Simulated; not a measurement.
# AlBPH (singlet): correlated methods under varied settings at a displaced geometry (v1)

Aim: run AlBPH (singlet) at one geometry under a spread of methods and options, and see what each costs and gives.

Computed with an electronic-structure code, Gaussian basis. Level: the settings change from run to run.

16 further runs of the same task are left out: 7 that didn't finish, 9 set aside as unsound or not needed.

## Step 1: The geometry

The geometry is a PBE0/def2-TZVP stationary point (not a proven minimum) with its atoms shifted at random (size 0.040 Å).

4 atoms, charge 0, spin multiplicity 1.

Atoms are counted from 1 here; the program's logs count them from 0.

Bond lengths: Al1–P2 2.419 Å, P2–B3 1.925 Å, P2–H4 1.417 Å. Angles: Al1–P2–B3 156.0°, Al1–P2–H4 109.7°, B3–P2–H4 94.3°.

Geometry (Å):

| atom | x (Å) | y (Å) | z (Å) |
| --- | --- | --- | --- |
| Al1 | -0.0061 | -0.0946 | 1.7634 |
| P2 | -0.0070 | 0.1742 | -0.6407 |
| B3 | 0.0410 | -0.4078 | -2.4753 |
| H4 | -0.0618 | 1.5524 | -0.9674 |

## Step 2: CISD/def2-SVPD

Input file in.yaml:

```yaml
crystal:
  periodic: [false, false, false]
  atoms:
    - {symbol: Al, position_ang: [-0.006129, -0.094551, 1.763443]}
    - {symbol: P, position_ang: [-0.006962, 0.174169, -0.640693]}
    - {symbol: B, position_ang: [0.041002, -0.407761, -2.475320]}
    - {symbol: H, position_ang: [-0.061775, 1.552421, -0.967367]}
basis:
  gaussian: {orbitals: def2-SVPD}
correlation: {active_space: {ras: {orbitals: [6, 0, 59], electrons: 12, max_holes: 2, max_particles: 2}, fixed_orbitals: true}}
```

On the command line:

```console
dft run in.yaml --threads 1 --pin off --events-out ev --progress --plain --max-ram 2393MiB
```

Log:

```text
Functional definition: HF
  name "HF"
  cite "Fock, Z. Phys. 61, 126 (1930) doi:10.1007/BF01340294"
  parent pbe
  exchange = exact_x
  correlation = 0
707 factors; integrals over basis functions are off by at most 1.1e-3 eV
mean field evaluation 1: about -16532.1285 eV, gradient 1.2e1 eV
mean field evaluation 2: about -16532.1568 eV, gradient 1.2e1 eV
mean field evaluation 4: about -16533.1488 eV, gradient 2.0e0 eV
mean field evaluation 8: about -16533.2080 eV, gradient 2.1e-1 eV
mean field evaluation 16: about -16507.1623 eV, gradient 3.8e1 eV
mean field evaluation 32: about -16515.9934 eV, gradient 1.1e1 eV
mean field -16533.20908655 eV, -607.5842273193 hartree, gradient 2.5e-6 eV, S^2 0.000000; 0 other end points of the search recorded, 0 dependent functions left out
reference -16533.20908655 eV, -607.5842273193 hartree; 17, 17 occupied and 59, 59 virtual orbitals, 707 factors
state -16539.86912119 eV, -607.8289790778 hartree
Total energy: -16539.86912119 eV, -607.8289790778 hartree
```

It took 14 s on 1 thread of Intel Xeon at 2.50GHz, shared host; peak memory 0.27 GiB.

From the report: 177,355 determinants.

## Step 3: MP2 on UHF/def2-SVP

Changes to in.yaml since step 2:

```diff
@@ -8,3 +8,5 @@
 basis:
-  gaussian: {orbitals: def2-SVPD}
-correlation: {active_space: {ras: {orbitals: [6, 0, 59], electrons: 12, max_holes: 2, max_particles: 2}, fixed_orbitals: true}}
+  gaussian: {orbitals: def2-SVP}
+magnetization: {spin_polarized: true, initial_magnetization: 0}
+correlation: {method: mp2, electrons: outside_noble_gas}
+accuracy: high
```

Launched as before.

Log, shortened:

```text
Functional definition: HF
  name "HF"
  cite "Fock, Z. Phys. 61, 126 (1930) doi:10.1007/BF01340294"
  parent pbe
[...]
1074 factors; integrals over basis functions are off by at most 4.0e-9 eV
[...]
mean field -16533.25904018 eV, -607.5860630813 hartree, gradient 3.2e-8 eV, S^2 0.517077; 9 other end points of the search recorded, 0 dependent functions left out
11 core orbitals not correlated: weight in the atoms' cores, before any rotation towards them, 1.000 or more for the frozen orbitals, at most 0.000 for the correlated occupied ones
reference -16533.25904018 eV, -607.5860630813 hartree; 6, 6 occupied and 38, 38 virtual orbitals, 1074 factors
second order -5.61254621 eV of doubles, -0.00000000 eV of singles
Total energy: -16538.87158640 eV, -607.7923203503 hartree
```

Run time: 9.5 s. Hardware: 1 thread of Intel Xeon at 2.50GHz, shared host.

From the report: ⟨S²⟩ of the determinant 0.517 (pure singlet: 0.00). The determinant is far from a pure spin state, so its energy mixes those of several spin states (harmless only where they are near-degenerate, as at dissociation).

## Step 4: CISD/def2-mTZVP

Changes to in.yaml since step 3:

```diff
@@ -8,5 +8,6 @@
 basis:
-  gaussian: {orbitals: def2-SVP}
-magnetization: {spin_polarized: true, initial_magnetization: 0}
-correlation: {method: mp2, electrons: outside_noble_gas}
+  gaussian: {orbitals: def2-mTZVP}
+correlation: {active_space: {ras: {orbitals: [6, 0, 49], electrons: 12, max_holes: 2, max_particles: 2}, fixed_orbitals: true}}
 accuracy: high
+scf: {lower_state_search: light}
+output: {forces: true}
```

The command is unchanged.

Log, shortened:

```text
Functional definition: HF
  name "HF"
  cite "Fock, Z. Phys. 61, 126 (1930) doi:10.1007/BF01340294"
  parent pbe
[...]
1216 factors; integrals over basis functions are off by at most 5.8e-9 eV
[...]
mean field -16539.00127544 eV, -607.7970863349 hartree, gradient 1.6e-8 eV, S^2 0.000000; 2 other end points of the search recorded, 0 dependent functions left out
reference -16539.00127544 eV, -607.7970863349 hartree; 17, 17 occupied and 49, 49 virtual orbitals, 1216 factors
state -16545.02120467 eV, -608.0183146533 hartree
[...]
Total energy: -16545.02120467 eV, -608.0183146533 hartree
Atom 0 at    -0.006129    -0.094551     1.763443 Å, force     0.003964    -0.034873    -0.115471 eV/Å
Atom 1 at    -0.006962     0.174169    -0.640693 Å, force     0.004326    -0.035907    -0.555069 eV/Å
Atom 2 at     0.041002    -0.407761    -2.475320 Å, force    -0.005340     0.018335     0.555975 eV/Å
Atom 3 at    -0.061775     1.552421    -0.967367 Å, force    -0.002950     0.052445     0.114566 eV/Å
Dipole moment:    -0.009570     0.093788     0.885853 e Å
```

Run time: 26 s. Hardware: 1 thread of Intel Xeon at 2.50GHz, shared host; peak memory 0.48 GiB.

From the report: 122,305 determinants.

## Step 5: MP2 on UHF/def2-SVP

Input file in.yaml:

```yaml
crystal:
  periodic: [false, false, false]
  atoms:
    - {symbol: Al, position_ang: [-0.006129, -0.094551, 1.763443]}
    - {symbol: P, position_ang: [-0.006962, 0.174169, -0.640693]}
    - {symbol: B, position_ang: [0.041002, -0.407761, -2.475320]}
    - {symbol: H, position_ang: [-0.061775, 1.552421, -0.967367]}
basis:
  gaussian: {orbitals: def2-SVP, fitting: {mean_field: def2-universal-jkfit}}
magnetization: {spin_polarized: true, initial_magnetization: 0}
correlation: {method: mp2, electrons: outside_noble_gas}
output: {forces: true}
```

The command is unchanged.

Log, shortened:

```text
Functional definition: HF
  name "HF"
  cite "Fock, Z. Phys. 61, 126 (1930) doi:10.1007/BF01340294"
  parent pbe
[...]
349 factors; integrals over basis functions are off by at most 3.8e-1 eV
[...]
mean field -16533.25878084 eV, -607.5860535507 hartree, gradient 2.1e-6 eV, S^2 0.516962; 9 other end points of the search recorded, 0 dependent functions left out
11 core orbitals not correlated: weight in the atoms' cores, before any rotation towards them, 1.000 or more for the frozen orbitals, at most 0.000 for the correlated occupied ones
reference -16533.25878084 eV, -607.5860535507 hartree; 6, 6 occupied and 38, 38 virtual orbitals, 349 factors
second order -5.61024440 eV of doubles, -0.00000000 eV of singles
[...]
Total energy: -16538.86902525 eV, -607.7922262297 hartree
Atom 0 at    -0.006129    -0.094551     1.763443 Å, force    -0.000869     0.041358     0.044893 eV/Å
Atom 1 at    -0.006962     0.174169    -0.640693 Å, force     0.016987    -0.244789    -0.839051 eV/Å
Atom 2 at     0.041002    -0.407761    -2.475320 Å, force    -0.014330     0.167588     0.664339 eV/Å
Atom 3 at    -0.061775     1.552421    -0.967367 Å, force    -0.001788     0.035844     0.129819 eV/Å
Dipole moment:    -0.012127     0.134115     0.827554 e Å
```

Run time: 7 s. Hardware: 1 thread of Intel Xeon at 2.50GHz, shared host.

From the report: ⟨S²⟩ of the determinant 0.517 (pure singlet: 0.00). The determinant is far from a pure spin state, so its energy mixes those of several spin states (harmless only where they are near-degenerate, as at dissociation).

## Step 6: HF/6-31G*

Input file in.yaml:

```yaml
crystal:
  periodic: [false, false, false]
  atoms:
    - {symbol: Al, position_ang: [-0.006129, -0.094551, 1.763443]}
    - {symbol: P, position_ang: [-0.006962, 0.174169, -0.640693]}
    - {symbol: B, position_ang: [0.041002, -0.407761, -2.475320]}
    - {symbol: H, position_ang: [-0.061775, 1.552421, -0.967367]}
basis:
  gaussian: {orbitals: "6-31G*", point_charges: [{charge: -1.00, position_ang: [2.954, -0.980, 0.711]}]}
magnetization: {spin_polarized: false}
hamiltonian: {xc: hf}
output: {forces: true, orbitals: {seedname: orbitals}}
```

Same command.

Log, shortened:

```text
Functional definition: HF
  name "HF"
  cite "Fock, Z. Phys. 61, 126 (1930) doi:10.1007/BF01340294"
  parent pbe
[...]
503 factors; integrals over basis functions are off by at most 9.3e-4 eV
[...]
mean field -16538.54772413 eV, -607.7804186313 hartree, gradient 2.1e-5 eV, S^2 0.000000; 0 other end points of the search recorded, 0 dependent functions left out
[...]
reference -16538.54772413 eV, -607.7804186313 hartree; 17, 17 occupied and 38, 38 virtual orbitals, 503 factors
Total energy: -16538.54772413 eV, -607.7804186313 hartree
Atom 0 at    -0.006129    -0.094551     1.763443 Å, force     0.942726    -0.274721    -0.407160 eV/Å
Atom 1 at    -0.006962     0.174169    -0.640693 Å, force    -0.237600     0.293605    -0.872742 eV/Å
Atom 2 at     0.041002    -0.407761    -2.475320 Å, force     0.077448     0.006597     0.665517 eV/Å
Atom 3 at    -0.061775     1.552421    -0.967367 Å, force    -0.131854    -0.114821     0.186650 eV/Å
Dipole moment:     0.551915    -0.094221     0.923244 e Å
```

Run time: 1.6 s. Hardware: 1 thread of Intel Xeon at 2.50GHz, shared host.

## Step 7: MP2 on UHF/STO-3G

Input file in.yaml:

```yaml
crystal:
  periodic: [false, false, false]
  atoms:
    - {symbol: Al, position_ang: [-0.006129, -0.094551, 1.763443]}
    - {symbol: P, position_ang: [-0.006962, 0.174169, -0.640693]}
    - {symbol: B, position_ang: [0.041002, -0.407761, -2.475320]}
    - {symbol: H, position_ang: [-0.061775, 1.552421, -0.967367]}
basis:
  gaussian: {orbitals: STO-3G}
magnetization: {spin_polarized: true, initial_magnetization: 0}
correlation: {method: mp2, electrons: all}
output: {forces: true}
```

Launched as before.

Log, shortened:

```text
Functional definition: HF
  name "HF"
  cite "Fock, Z. Phys. 61, 126 (1930) doi:10.1007/BF01340294"
  parent pbe
[...]
265 factors; integrals over basis functions are off by at most 1.0e-4 eV
[...]
mean field -16344.87423707 eV, -600.6630492585 hartree, gradient 2.3e-6 eV, S^2 0.458425; 6 other end points of the search recorded, 0 dependent functions left out
reference -16344.87423707 eV, -600.6630492585 hartree; 17, 17 occupied and 7, 7 virtual orbitals, 265 factors
second order -2.44902714 eV of doubles, -0.00000000 eV of singles
[...]
Total energy: -16347.32326421 eV, -600.7530493459 hartree
Atom 0 at    -0.006129    -0.094551     1.763443 Å, force     0.003154     0.167105    -1.664067 eV/Å
Atom 1 at    -0.006962     0.174169    -0.640693 Å, force     0.031744    -0.218428    -1.356045 eV/Å
Atom 2 at     0.041002    -0.407761    -2.475320 Å, force    -0.054194     0.583380     2.604024 eV/Å
Atom 3 at    -0.061775     1.552421    -0.967367 Å, force     0.019296    -0.532057     0.416088 eV/Å
Dipole moment:    -0.008350     0.006778     1.304289 e Å
```

It took 1.5 s on 1 thread of Intel Xeon at 2.50GHz, shared host.

From the report: ⟨S²⟩ of the determinant 0.458 (pure singlet: 0.00).

## Step 8: NEVPT4(SD)(4,4)/6-31G

Changes to in.yaml since step 7:

```diff
@@ -8,5 +8,3 @@
 basis:
-  gaussian: {orbitals: STO-3G}
-magnetization: {spin_polarized: true, initial_magnetization: 0}
-correlation: {method: mp2, electrons: all}
-output: {forces: true}
+  gaussian: {orbitals: 6-31G}
+correlation: {method: fic_nevpt4_sd, electrons: outside_noble_gas, active_space: {window: {electrons: 4, orbitals: 4}}}
```

Launched as before.

Log, shortened:

```text
Functional definition: HF
  name "HF"
  cite "Fock, Z. Phys. 61, 126 (1930) doi:10.1007/BF01340294"
  parent pbe
[...]
436 factors; integrals over basis functions are off by at most 2.5e-4 eV
[...]
mean field -16536.73657999 eV, -607.7138603120 hartree, gradient 2.8e-6 eV, S^2 0.000000; 3 other end points of the search recorded, 0 dependent functions left out; unrestricted orbitals would lower it
reference -16536.73657999 eV, -607.7138603120 hartree; 17, 17 occupied and 20, 20 virtual orbitals, 436 factors
state -16537.69862666 eV, -607.7492148750 hartree
state -16537.69862666 eV, -607.7492148750 hartree; corrected -16541.08440260 eV, -607.8736398458 hartree
state -16537.55287443 eV, -607.7438585794 hartree
state -16537.55287443 eV, -607.7438585794 hartree; corrected -16541.10465992 eV, -607.8743842886 hartree
state -16537.55287443 eV, -607.7438585794 hartree; corrected -16541.10465992 eV, -607.8743842886 hartree
state -16537.60751947 eV, -607.7458667475 hartree
state -16537.60751947 eV, -607.7458667475 hartree; corrected -16541.03953678 eV, -607.8719910575 hartree
state -16537.55287443 eV, -607.7438585794 hartree; corrected -16541.10465992 eV, -607.8743842886 hartree
state -16537.39988801 eV, -607.7382364322 hartree
state -16537.39988801 eV, -607.7382364322 hartree; corrected -16541.11268021 eV, -607.8746790288 hartree
state -16537.39988801 eV, -607.7382364322 hartree; corrected -16541.11268021 eV, -607.8746790288 hartree
the orbitals are reached from a further start. From the first start the search ends at -16537.69838110 eV, -607.7492058509 hartree
WARN: the results are in doubt because another end's mean lies 0.299 eV lower, and its corrected mean 0.028 eV higher
Total energy: -16541.11268021 eV, -607.8746790288 hartree
In doubt: another end's mean lies 0.299 eV lower, and its corrected mean 0.028 eV higher
```

Run time: 9.5 s. Hardware: 1 thread of Intel Xeon at 2.50GHz, shared host.

From the report: 36 determinants; active occupations 2.00, 1.90, 0.05, 0.05. Mind the lines of doubt at the end of the log.

## Step 9: BCCD(T) on RHF/cc-pVDZ

Changes to in.yaml since step 8:

```diff
@@ -8,3 +8,5 @@
 basis:
-  gaussian: {orbitals: 6-31G}
-correlation: {method: fic_nevpt4_sd, electrons: outside_noble_gas, active_space: {window: {electrons: 4, orbitals: 4}}}
+  gaussian: {orbitals: cc-pVDZ}
+magnetization: {spin_polarized: false}
+correlation: {method: bccd_t, electrons: all}
+output: {forces: true}
```

Same command.

Log, shortened:

```text
Functional definition: HF
  name "HF"
  cite "Fock, Z. Phys. 61, 126 (1930) doi:10.1007/BF01340294"
  parent pbe
[...]
551 factors; integrals over basis functions are off by at most 1.3e-3 eV
[...]
mean field -16538.96842294 eV, -607.7958790277 hartree, gradient 1.7e-6 eV, S^2 0.000000; 4 other end points of the search recorded, 0 dependent functions left out; unrestricted orbitals would lower it
reference -16538.96842294 eV, -607.7958790277 hartree; 17, 17 occupied and 38, 38 virtual orbitals, 551 factors
second order -6.49944702 eV of doubles, -0.00000000 eV of singles
cycle   1  -7.26780860 eV  change   -7.7e-1 eV  update   1.1e-1
[...]
cycle  15  -7.73443017 eV  change   -8.8e-7 eV  update   2.3e-6
perturbative correction -0.38386118 eV, -0.0141066381 hartree
[...]
Total energy: -16547.08671429 eV, -608.0942207319 hartree
Atom 0 at    -0.006129    -0.094551     1.763443 Å, force     0.001352    -0.004224     0.048948 eV/Å
Atom 1 at    -0.006962     0.174169    -0.640693 Å, force     0.002295    -0.155805    -0.003812 eV/Å
Atom 2 at     0.041002    -0.407761    -2.475320 Å, force     0.005492    -0.071811    -0.061838 eV/Å
Atom 3 at    -0.061775     1.552421    -0.967367 Å, force    -0.009139     0.231840     0.016702 eV/Å
Dipole moment:    -0.010724     0.122353     0.731809 e Å
```

It took 34 s on 1 thread of Intel Xeon at 2.50GHz, shared host; peak memory 0.26 GiB.

From the report: correlation -8.1183 eV; largest double amplitude 0.07.

## Step 10: CCSDT(Q) on RHF/STO-3G

Changes to in.yaml since step 9:

```diff
@@ -8,5 +8,5 @@
 basis:
-  gaussian: {orbitals: cc-pVDZ}
+  gaussian: {orbitals: STO-3G}
 magnetization: {spin_polarized: false}
-correlation: {method: bccd_t, electrons: all}
-output: {forces: true}
+correlation: {method: ccsdt_q, electrons: all, diis_vectors: 12}
+scf: {lower_state_search: off}
```

Same command.

Log, shortened:

```text
Functional definition: HF
  name "HF"
  cite "Fock, Z. Phys. 61, 126 (1930) doi:10.1007/BF01340294"
  parent pbe
[...]
403 factors; integrals over basis functions are off by at most 4.0e-8 eV
[...]
mean field -16344.66960094 eV, -600.6555290196 hartree, gradient 1.6e-6 eV, S^2 0.000000; 0 other end points of the search recorded, 0 dependent functions left out
reference -16344.66960094 eV, -600.6555290196 hartree; 17, 17 occupied and 7, 7 virtual orbitals, 403 factors
second order -2.72172036 eV of doubles, -0.00000000 eV of singles
cycle   1  -3.30280900 eV  change   -5.8e-1 eV  update   1.3e-1
[...]
cycle  18  -4.09467461 eV  change    4.0e-6 eV  update   2.9e-6
perturbative correction -0.01201984 eV, -0.0004417210 hartree
Total energy: -16348.77629539 eV, -600.8064472570 hartree
Checks for a lower state left out: stability, starts, cluster_reference, orbital_swaps, neighbouring_geometries, increment
```

It took 9 s on 1 thread of Intel Xeon at 2.50GHz, shared host.

From the report: correlation -4.1067 eV; T1 0.020; largest double amplitude 0.10.

## Step 11: All runs side by side

 † marks a result that the program doubts.

| level | correlated | functions | energy (eV) | time |
| --- | --- | --- | --- | --- |
| CISD/def2-SVPD | outside noble gas | 76 | -16539.8691 | 14 s |
| MP2 on UHF/def2-SVP | outside noble gas | 55 | -16538.8716 | 9.5 s |
| CISD/def2-mTZVP | valence | 66 | -16545.0212 | 26 s |
| MP2 on UHF/def2-SVP | outside noble gas | 55 | -16538.8690 | 7 s |
| HF/6-31G* (beside a point charge) |  | 55 | -16538.5477 | 1.6 s |
| MP2 on UHF/STO-3G | all | 24 | -16347.3233 | 1.5 s |
| NEVPT4(SD)(4,4)/6-31G † | outside noble gas | 37 | -16541.1127 | 9.5 s |
| BCCD(T) on RHF/cc-pVDZ | all | 55 | -16547.0867 | 34 s |
| CCSDT(Q) on RHF/STO-3G | all | 24 | -16348.7763 | 9 s |

## Step 12: Summary of results

```
quantity                         value
    runs                             9
quickest      MP2 on UHF/STO-3G, 1.5 s
 slowest  BCCD(T) on RHF/cc-pVDZ, 34 s
```

In words: Total energies in different bases, with other cores or another treatment of relativity can't be set against each other. BCCD(T) on RHF/cc-pVDZ took 23 times as long as MP2 on UHF/STO-3G; the jobs differ in more than the method.
